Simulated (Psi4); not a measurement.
# C3H5Cl (SMILES C/C=C/Cl) at TPSSh/cc-pVDZ

Aim: the vertical singlet–triplet gap of C3H5Cl at TPSSh/cc-pVDZ, from 2 runs. 

Program for the calculation: Psi4 1.11.

1 further run of the same task is left out (set aside as unsound or not needed).

**Measured values to compare with.**

NIST CCCBDB quotes, for the gas: dipole moment 1.97 D.

The runs below are set against these values where they give the same quantity.

## 1. The structure to begin with

C3H5Cl has 9 atoms, charge 0, and is taken as a singlet. As SMILES, `C/C=C/Cl`. Geometry: relaxed at PBE0-D4/def2-TZVP.

Bond lengths: C1–C2 1.489 Å, C2–C3 1.323 Å, C3–Cl4 1.723 Å, C1–H5 1.094 Å, C1–H6 1.091 Å, C1–H7 1.094 Å, C2–H8 1.086 Å, C3–H9 1.083 Å. Some angles: C1–C2–C3 123.3°, C2–C3–Cl4 123.4°, C1–C2–H8 117.8°, C3–C2–H8 118.8°, C2–C1–H5 110.9°, C2–C1–H6 111.7°, C2–C1–H7 110.9°, C2–C3–H9 123.5°, Cl4–C3–H9 113.2°, H5–C1–H6 108.2°.

## 2. Energy and forces at TPSSh/cc-pVDZ

File input.json:

```json
{
 "schema_name": "qcschema_input",
 "schema_version": 1,
 "molecule": {
  "schema_name": "qcschema_molecule",
  "schema_version": 2,
  "symbols": ["C", "C", "C", "Cl", "H", "H", "H", "H", "H"],
  "geometry": [0.32886904, 2.04415454, -0.91039446, 0.15034661, -0.74583711, -0.58806387, -0.51343859, -1.84102788, 1.55838155, -0.71975889, -5.06913364, 1.93354887, -0.9438804, 2.69592108, -2.40409068, -0.15210406, 3.04436768, 0.82794571, 2.24083724, 2.60033874, -1.46795815, 0.591352, -1.92736947, -2.20791821, -0.98224185, -0.80139505, 3.25851145],
  "molecular_charge": 0,
  "molecular_multiplicity": 1,
  "fix_symmetry": "c1",
  "fix_com": true,
  "fix_orientation": true
 },
 "driver": "gradient",
 "model": {
  "method": "tpssh",
  "basis": "cc-pVDZ"
 },
 "keywords": {
  "puream": true,
  "e_convergence": 1e-09,
  "d_convergence": 1e-08,
  "scf_type": "pk",
  "dft_radial_points": 99,
  "dft_spherical_points": 590
 }
}
```

On the command line:

```console
$ psi4 --qcschema input.json -n 1 --memory 2200MB
```

stdout:

```text
Psi4 1.11 release

gradient() will perform analytic gradient computation.

   => Loading Basis Set <=

    Name: CC-PVDZ
    Role: ORBITAL
    Keyword: BASIS

         ---------------------------------------------------------
                                   SCF
                              RKS Reference
                        1 Threads,   2098 MiB Core
         ---------------------------------------------------------

  ==> Geometry <==

    Molecular point group: c1
    Full point group: C1

    Geometry (in Bohr), charge = 0, multiplicity = 1:

       Center              X                  Y                   Z               Mass
    ------------   -----------------  -----------------  -----------------  -----------------
         C            0.328869040000     2.044154540000    -0.910394460000    12.000000000000
         C            0.150346610000    -0.745837110000    -0.588063870000    12.000000000000
         C           -0.513438590000    -1.841027880000     1.558381550000    12.000000000000
         CL          -0.719758890000    -5.069133640000     1.933548870000    34.968852682000
         H           -0.943880400000     2.695921080000    -2.404090680000     1.007825032230
         H           -0.152104060000     3.044367680000     0.827945710000     1.007825032230
         H            2.240837240000     2.600338740000    -1.467958150000     1.007825032230
         H            0.591352000000    -1.927369470000    -2.207918210000     1.007825032230
         H           -0.982241850000    -0.801395050000     3.258511450000     1.007825032230

  Running in c1 symmetry.

  Rotational constants: A =      1.38155  B =      0.04957  C =      0.04828 [cm^-1]
  Rotational constants: A =  41417.94187  B =   1486.19281  C =   1447.50061 [MHz]
  Nuclear repulsion =  142.331544729731547

  Charge       = 0
  Multiplicity = 1
  Electrons    = 40
  Nalpha       = 20
  Nbeta        = 20

  ==> Algorithm <==

  SCF Algorithm Type is PK.
  DIIS enabled.
  MOM disabled.
  Fractional occupation disabled.
  Guess Type is SAD.
  Energy threshold   = 1.00e-09
  Density threshold  = 1.00e-08
  Integral threshold = 1.00e-12

  ==> Primary Basis <==

  Basis Set: CC-PVDZ
    Blend: CC-PVDZ
    Number of shells: 41
    Number of basis functions: 85
    Number of Cartesian functions: 89
    Spherical Harmonics?: true
    Max angular momentum: 2

  ==> DFT Potential <==

   => LibXC <=

    Version 7.1.2

   => Composite Functional: TPSSH <=

    TPSSh Hyb-GGA Exchange-Correlation Functional

    Deriv               =              1
    GGA                 =           TRUE
    Meta                =           TRUE

    Exchange Hybrid     =           TRUE
    MP2 Hybrid          =          FALSE

   => Exchange Functionals <=

    0.9000   Tao, Perdew, Staroverov & Scuseria

   => Exact (HF) Exchange <=

    0.1000               HF

   => Correlation Functionals <=

    1.0000   Tao, Perdew, Staroverov & Scuseria

   => LibXC Density Thresholds  <==

    XC_HYB_MGGA_XC_TPSSH:  1.00E-15

   => Molecular Quadrature <=

    Radial Scheme          =       TREUTLER
    Pruning Scheme         =           NONE
    Nuclear Scheme         =       TREUTLER

    Blocking Scheme        =         OCTREE
    BS radius alpha        =              1
    Pruning alpha          =              1
    Radial Points          =             99
    Spherical Points       =            590
    Total Points           =         492203
    Total Blocks           =           3470
    Max Points             =            256
    Max Functions          =             85
    Weights Tolerance      =       1.00E-15

  ==> Integral Setup <==

  Using in-core PK algorithm.
   Calculation information:
      Number of atoms:                   9
      Number of AO shells:              41
      Number of primitives:            141
      Number of atomic orbitals:        89
      Number of basis functions:        85

      Integral cutoff                 1.00e-12
      Number of threads:                 1

  Performing in-core PK
  Using 13362680 doubles for integral storage.
  We computed 353775 shell quartets total.
  Whereas there are 371091 unique shell quartets.

  ==> DiskJK: Disk-Based J/K Matrices <==

    J tasked:                  Yes
    K tasked:                  Yes
    wK tasked:                  No
    Memory [MiB]:              398
    Schwarz Cutoff:          1E-12

  Cached 33.3% of DFT collocation blocks in 0.890 [GiB].

  Minimum eigenvalue in the overlap matrix is 2.7079588163E-03.
  Reciprocal condition number of the overlap matrix is 5.0371730350E-04.
    Using symmetric orthogonalization.

  ==> Pre-Iterations <==

  SCF Guess: Superposition of Atomic Densities via on-the-fly atomic UHF (no occupation information).

   -------------------------
    Irrep   Nso     Nmo
   -------------------------
     A         85      85
   -------------------------
    Total      85      85
   -------------------------

  ==> Iterations <==

                        Total Energy        Delta E     RMS |[F,P]|

   @RKS iter SAD:  -577.14982714182020   -5.77150e+02   0.00000e+00
   @RKS iter   1:  -577.20354783237099   -5.37207e-02   9.02797e-03 ADIIS/DIIS
   @RKS iter   2:  -576.89116792931895    3.12380e-01   1.21330e-02 ADIIS/DIIS
   @RKS iter   3:  -577.53075511017119   -6.39587e-01   1.69571e-03 ADIIS/DIIS
   @RKS iter   4:  -577.53547483155478   -4.71972e-03   1.36300e-03 ADIIS/DIIS
   @RKS iter   5:  -577.54241109693533   -6.93627e-03   2.88372e-04 ADIIS/DIIS
   @RKS iter   6:  -577.54273292870903   -3.21832e-04   5.16406e-05 DIIS
   @RKS iter   7:  -577.54274226006657   -9.33136e-06   1.29808e-05 DIIS
   @RKS iter   8:  -577.54274288173008   -6.21664e-07   2.83808e-06 DIIS
   @RKS iter   9:  -577.54274291416755   -3.24375e-08   3.48896e-07 DIIS
   @RKS iter  10:  -577.54274291467550   -5.07953e-10   6.52338e-08 DIIS
   @RKS iter  11:  -577.54274291468994   -1.44382e-11   1.54637e-08 DIIS
   @RKS iter  12:  -577.54274291469051   -5.68434e-13   1.79704e-09 DIIS
  Energy and wave function converged.

  ==> Post-Iterations <==

   Electrons on quadrature grid:
      Ntotal   =   40.0000007404 ; deviation = 7.404e-07

    Orbital Energies [Eh]
    ---------------------

    Doubly Occupied:

       1A   -101.382857     2A    -10.172506     3A    -10.136326
       4A    -10.135004     5A     -9.374566     6A     -7.123241
       7A     -7.113095     8A     -7.112484     9A     -0.849484
      10A     -0.764765    11A     -0.660566    12A     -0.552464
      13A     -0.454024    14A     -0.435782    15A     -0.408357
      16A     -0.371305    17A     -0.353883    18A     -0.341081
      19A     -0.290154    20A     -0.233594

    Virtual:

      21A     -0.004406    22A      0.040655    23A      0.082512
      24A      0.088840    25A      0.127625    26A      0.131353
      27A      0.143596    28A      0.236343    29A      0.311281
      30A      0.395928    31A      0.421024    32A      0.429371
      33A      0.466126    34A      0.502692    35A      0.507997
      36A      0.517861    37A      0.565682    38A      0.568381
      39A      0.573579    40A      0.580138    41A      0.629503
      42A      0.631508    43A      0.647906    44A      0.687554
      45A      0.700256    46A      0.708635    47A      0.709555
      48A      0.725378    49A      0.786690    50A      0.842621
      51A      0.879821    52A      0.930629    53A      1.017048
      54A      1.054760    55A      1.102102    56A      1.150773
      57A      1.191018    58A      1.216557    59A      1.262675
      60A      1.402647    61A      1.423873    62A      1.459025
      63A      1.568155    64A      1.592501    65A      1.602539
      66A      1.637628    67A      1.678196    68A      1.694517
      69A      1.739709    70A      1.755813    71A      1.783665
      72A      1.873693    73A      1.992851    74A      2.020644
      75A      2.028945    76A      2.066329    77A      2.190333
      78A      2.215325    79A      2.267740    80A      2.287291
      81A      2.436804    82A      2.509281    83A      2.586585
      84A      2.689139    85A      2.886444

    Final Occupation by Irrep:
              A
    DOCC [    20 ]
    NA   [    20 ]
    NB   [    20 ]

  @RKS Final Energy:  -577.54274291469051

   => Energetics <=

    Nuclear Repulsion Energy =            142.3315447297315472
    One-Electron Energy =               -1074.5696107182591277
    Two-Electron Energy =                 396.6477050229200358
    DFT Exchange-Correlation Energy =     -41.9523819490830761
    Empirical Dispersion Energy =           0.0000000000000000
    VV10 Nonlocal Energy =                  0.0000000000000000
    Total Energy =                       -577.5427429146905070

Computation Completed

Properties will be evaluated at   0.000000,   0.000000,   0.000000 [a0]

Properties computed using the SCF density matrix

 Multipole Moments:

 ------------------------------------------------------------------------------------
     Multipole            Electronic (a.u.)      Nuclear  (a.u.)        Total (a.u.)
 ------------------------------------------------------------------------------------

 L = 1.  Multiply by 2.5417464519 to convert [e a0] to [Debye]
 Dipole X            :         11.7689209          -11.6872758            0.0816451
 Dipole Y            :         84.5323952          -83.8196716            0.7127236
 Dipole Z            :        -31.4415233           31.2363602           -0.2051631
 Magnitude           :                                                    0.7461452

 ------------------------------------------------------------------------------------

	total time  =         83 seconds =       1.38 minutes

         ------------------------------------------------------------
                                   SCF GRAD
         ------------------------------------------------------------

  ==> Geometry <==

    Molecular point group: c1
    Full point group: C1

    Geometry (in Bohr), charge = 0, multiplicity = 1:

       Center              X                  Y                   Z               Mass
    ------------   -----------------  -----------------  -----------------  -----------------
         C            0.328869040000     2.044154540000    -0.910394460000    12.000000000000
         C            0.150346610000    -0.745837110000    -0.588063870000    12.000000000000
         C           -0.513438590000    -1.841027880000     1.558381550000    12.000000000000
         CL          -0.719758890000    -5.069133640000     1.933548870000    34.968852682000
         H           -0.943880400000     2.695921080000    -2.404090680000     1.007825032230
         H           -0.152104060000     3.044367680000     0.827945710000     1.007825032230
         H            2.240837240000     2.600338740000    -1.467958150000     1.007825032230
         H            0.591352000000    -1.927369470000    -2.207918210000     1.007825032230
         H           -0.982241850000    -0.801395050000     3.258511450000     1.007825032230

  Nuclear repulsion =  142.331544729731547

  ==> Basis Set <==

  Basis Set: CC-PVDZ
    Blend: CC-PVDZ
    Number of shells: 41
    Number of basis functions: 85
    Number of Cartesian functions: 89
    Spherical Harmonics?: true
    Max angular momentum: 2

  ==> DirectJKGrad: Integral-Direct SCF Gradients <==

    Gradient:                    1
    J tasked:                  Yes
    K tasked:                  Yes
    wK tasked:                  No
    Integrals threads:           1
    Schwarz Cutoff:          1E-12

  ==> DFT Potential <==

   => LibXC <=

    Version 7.1.2

   => Composite Functional: TPSSH <=

    TPSSh Hyb-GGA Exchange-Correlation Functional

    Deriv               =              1
    GGA                 =           TRUE
    Meta                =           TRUE

    Exchange Hybrid     =           TRUE
    MP2 Hybrid          =          FALSE

   => Exchange Functionals <=

    0.9000   Tao, Perdew, Staroverov & Scuseria

   => Exact (HF) Exchange <=

    0.1000               HF

   => Correlation Functionals <=

    1.0000   Tao, Perdew, Staroverov & Scuseria

   => LibXC Density Thresholds  <==

    XC_HYB_MGGA_XC_TPSSH:  1.00E-15

   => Molecular Quadrature <=

    Radial Scheme          =       TREUTLER
    Pruning Scheme         =           NONE
    Nuclear Scheme         =       TREUTLER

    Blocking Scheme        =         OCTREE
    BS radius alpha        =              1
    Pruning alpha          =              1
    Radial Points          =             99
    Spherical Points       =            590
    Total Points           =         492203
    Total Blocks           =           3470
    Max Points             =            256
    Max Functions          =             85
    Weights Tolerance      =       1.00E-15

  -Total Gradient:
     Atom            X                  Y                   Z
    ------   -----------------  -----------------  -----------------
       1        0.000036290653    -0.000423767587    -0.000124709625
       2       -0.002775562666    -0.003572984716     0.009033405546
       3        0.002206978210    -0.001751853939    -0.007701260525
       4        0.000933934427     0.012586656680    -0.001877856182
       5        0.003885306756    -0.002125177451     0.004700064339
       6        0.001440417565    -0.003206254343    -0.005228463274
       7       -0.005918173713    -0.001824978500     0.001815029524
       8       -0.001367896680     0.003147443266     0.004975355832
       9        0.001560169842    -0.002822094027    -0.005595817295

	total time  =         23 seconds =       0.38 minutes

    Psi4 run time: 0:01:45.54
```

Wall time 1.8 min (1 thread of Intel Xeon Platinum 8259CL at 2.50GHz (Skylake/Cascade Lake), shared host); peak memory 1.3 GiB.

[end of part 1 of 2]
